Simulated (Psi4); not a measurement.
# TPSSh/def2-TZVPP run of CH3F (fluoromethane)

Aim: the energy change on altering one bond length of CH3F (fluoromethane) at TPSSh/def2-TZVPP, from 2 runs. Input form: a Python script.

Program for the calculation: Psi4 1.11.

4 further runs of the same task are left out: 3 that didn't finish, 1 set aside as unsound or not needed.

**Measured values to compare with.**

NIST CCCBDB quotes, for the gas: dipole moment 1.85 D.

How close the calculation comes is told below.

### 1 The system as given

CH3F: 5 atoms, total charge 0, spin state singlet. SMILES: `CF`. The coordinates come from a PBE0-D4/def2-TZVP relaxation.

Bond lengths: C1–F2 1.376 Å, C1–H3 1.092 Å, C1–H4 1.092 Å, C1–H5 1.092 Å. Angles: F2–C1–H3 109.1°, F2–C1–H4 109.1°, F2–C1–H5 109.1°, H3–C1–H4 109.9°, H3–C1–H5 109.9°, H4–C1–H5 109.9°.

### 2 Energy and forces at TPSSh/def2-TZVPP

Input file calc.py:

```python
import psi4

psi4.set_memory(1600000000)
psi4.set_num_threads(1)
psi4.set_output_file('ch3f.out', False)

mol = psi4.geometry("""
0 1
C     -0.050700     0.032900     0.007800
F      1.094100    -0.710500    -0.168600
H     -0.918700    -0.626900    -0.058000
H     -0.104800     0.796000    -0.772000
H     -0.019800     0.508500     0.990700
units angstrom
symmetry c1
""")

psi4.set_options({
    'basis': 'def2-TZVPP',
    'puream': True,
    'e_convergence': 1e-09,
    'd_convergence': 1e-08,
    'scf_type': 'pk',
    'dft_radial_points': 99,
    'dft_spherical_points': 590,
})

energy_value, wavefunction = psi4.gradient("tpssh", return_wfn=True)
print('gradient / Eh bohr^-1')
print(energy_value.np.round(6))
print(f'energy = {wavefunction.energy():.10f} Eh')
```

Run with:

```console
$ python calc.py
```

ch3f.out, shortened:

```text
[...]
  Running in c1 symmetry.
[...]
  Nuclear repulsion =   37.451250055602642
[...]
  Multiplicity = 1
[...]
  Nalpha       = 9
  Nbeta        = 9
[...]
    Number of basis functions: 104
[...]
   @RKS iter   1:  -139.67883235272834   -3.20204e-01   5.01768e-03 DIIS/ADIIS
[...]
   @RKS iter   9:  -139.80452757202153   -1.14255e-11   6.67236e-09 DIIS
[...]
    Orbital Energies [Eh]
    ---------------------
    Doubly Occupied:
       1A    -24.578820     2A    -10.182958     3A     -1.165415
       4A     -0.682031     5A     -0.468295     6A     -0.462282
       7A     -0.462265     8A     -0.325151     9A     -0.325141
[...]
  @RKS Final Energy:  -139.80452757202153
   => Energetics <=
    Nuclear Repulsion Energy =             37.4512500556026424
    One-Electron Energy =                -266.6716253224549860
    Two-Electron Energy =                 104.8081048832504081
    DFT Exchange-Correlation Energy =     -15.3922571884196131
    Empirical Dispersion Energy =           0.0000000000000000
    VV10 Nonlocal Energy =                  0.0000000000000000
    Total Energy =                       -139.8045275720215272
[...]
 Multipole Moments:
 ------------------------------------------------------------------------------------
     Multipole            Electronic (a.u.)      Nuclear  (a.u.)        Total (a.u.)
 ------------------------------------------------------------------------------------
 L = 1.  Multiply by 2.5417464519 to convert [e a0] to [Debye]
 Dipole X            :          2.4885159           -3.0609235           -0.5724076
 Dipole Y            :         -1.6161535            1.9878344            0.3716809
 Dipole Z            :         -0.3834286            0.4716312            0.0882026
 Magnitude           :                                                    0.6881692
[...]
  -Total Gradient:
     Atom            X                  Y                   Z
    ------   -----------------  -----------------  -----------------
       1        0.007998454598    -0.005265075558    -0.001223193000
       2       -0.007103729335     0.004612819722     0.001098205825
       3       -0.000284493384     0.000214511111     0.000045103992
       4       -0.000310938456     0.000229900741     0.000019619391
       5       -0.000300568557     0.000207980012     0.000060420158
[...]
```

The script printed:

```text
gradient / Eh bohr^-1
[[ 7.998e-03 -5.265e-03 -1.223e-03]
 [-7.104e-03  4.613e-03  1.098e-03]
 [-2.840e-04  2.150e-04  4.500e-05]
 [-3.110e-04  2.300e-04  2.000e-05]
 [-3.010e-04  2.080e-04  6.000e-05]]
energy = -139.8045275720 Eh
```

Wall time 39 s (1 thread of AMD EPYC 7R43 (Zen 3), shared host); peak memory 0.68 GiB.

### 3 The distorted shape: the energy at TPSSh/def2-TZVPP

Input file calc.py:

```python
import psi4

psi4.set_memory('1600 MB')
psi4.set_num_threads(1)
psi4.set_output_file('run.log', False)

mol = psi4.geometry("""
0 1
C     -0.06514075    -0.37041845     0.45679594
F      2.09821772    -1.77524085     0.12344825
H     -1.70542303    -1.61725974     0.33245196
H     -0.19804330     1.50422200    -1.45886857
H     -0.00674821     0.52833530     2.31420775
units bohr
symmetry c1
""")

options = {'basis': 'def2-TZVPP', 'puream': True, 'e_convergence': 1e-09, 'd_convergence': 1e-08, 'scf_type': 'pk', 'dft_radial_points': 99, 'dft_spherical_points': 590}
psi4.set_options(options)

energy_value, wavefunction = psi4.energy("tpssh", molecule=mol, return_wfn=True)
psi4.oeprop(wavefunction, "MULLIKEN_CHARGES", "MAYER_INDICES", "LOWDIN_CHARGES")
print(f'total energy {energy_value:.8f} hartree = {energy_value * 27.211386:.5f} eV')
```

Run with:

```console
$ python calc.py
```

run.log, shortened:

```text
[...]
  Running in c1 symmetry.
[...]
  Nuclear repulsion =   36.431437632319401
[...]
  Multiplicity = 1
[...]
  Nalpha       = 9
  Nbeta        = 9
[...]
    Number of basis functions: 104
[...]
   @RKS iter   1:  -139.64464634962138   -3.63663e-01   4.83439e-03 ADIIS/DIIS
[...]
   @RKS iter  10:  -139.76829249204869   -2.16005e-12   3.92348e-09 DIIS
[...]
    Orbital Energies [Eh]
    ---------------------
    Doubly Occupied:
       1A    -24.589656     2A    -10.212997     3A     -1.173810
       4A     -0.669491     5A     -0.475100     6A     -0.468783
       7A     -0.437970     8A     -0.332073     9A     -0.310089
[...]
  @RKS Final Energy:  -139.76829249204869
   => Energetics <=
    Nuclear Repulsion Energy =             36.4314376323194011
    One-Electron Energy =                -264.5845373600137691
    Two-Electron Energy =                 103.6876958344258099
    DFT Exchange-Correlation Energy =     -15.3028885987801235
    Empirical Dispersion Energy =           0.0000000000000000
    VV10 Nonlocal Energy =                  0.0000000000000000
    Total Energy =                       -139.7682924920486869
[...]
 Multipole Moments:
 ------------------------------------------------------------------------------------
     Multipole            Electronic (a.u.)      Nuclear  (a.u.)        Total (a.u.)
 ------------------------------------------------------------------------------------
 L = 1.  Multiply by 2.5417464519 to convert [e a0] to [Debye]
 Dipole X            :          2.5341801           -3.0752392           -0.5410591
 Dipole Y            :         -1.9299801            2.1897627            0.2597827
 Dipole Z            :         -0.0827960            0.2652844            0.1824884
 Magnitude           :                                                    0.6273229
[...]
  Mulliken Charges: (a.u.)
   Center  Symbol    Alpha    Beta     Spin     Total
       1     C     2.98832  2.98832  0.00000  0.02337
       2     F     4.61109  4.61109  0.00000 -0.22217
       3     H     0.45596  0.45596  0.00000  0.08808
       4     H     0.48867  0.48867  0.00000  0.02266
       5     H     0.45597  0.45597  0.00000  0.08806
   Total alpha =  9.00000, Total beta =  9.00000, Total charge = -0.00000
  Lowdin Charges: (a.u.)
   Center  Symbol    Alpha    Beta     Spin     Total
       1     C     3.05923  3.05923  0.00000 -0.11846
[...]
```

On the terminal:

```text
total energy -139.76829249 hartree = -3803.28896 eV
```

It took 38 s on 1 thread of AMD EPYC 7R43 (Zen 3), shared host; peak memory 0.67 GiB.

### 4 What came out

At TPSSh/def2-TZVPP:

| quantity | value |
| --- | --- |
| first shape: total energy | -139.80453 Eh |
| first shape: dipole moment | 1.75 D |
| first shape: HOMO energy | -8.85 eV |
| first shape: LUMO energy | 1.42 eV |
| first shape: HOMO–LUMO gap | 10.27 eV |
| first shape: largest force on an atom | 0.496 eV/Å |
| distorted shape: total energy | -139.76829 Eh |
| distorted shape: dipole moment | 1.59 D |
| distorted shape: HOMO energy | -8.44 eV |
| distorted shape: LUMO energy | 0.40 eV |
| distorted shape: HOMO–LUMO gap | 8.84 eV |
| energy change with the C1–H4 bond stretched from 1.092 to 1.420 Å | 0.986 eV |

In words: With the C1–H4 bond stretched from 1.092 to 1.420 Å the energy rises by 0.99 eV (95.1 kJ/mol). The first shape isn't relaxed at this level, so the change isn't measured from a minimum. The largest force (first shape) is 0.50 eV/Å: the shape isn't a stationary point for this species at this level. The measured dipole moment is 1.85 D (NIST CCCBDB); the computed value is 0.10 D (5 %) too low. Mulliken charges (distorted shape) run from -0.22 on F2 to +0.09 on H3.
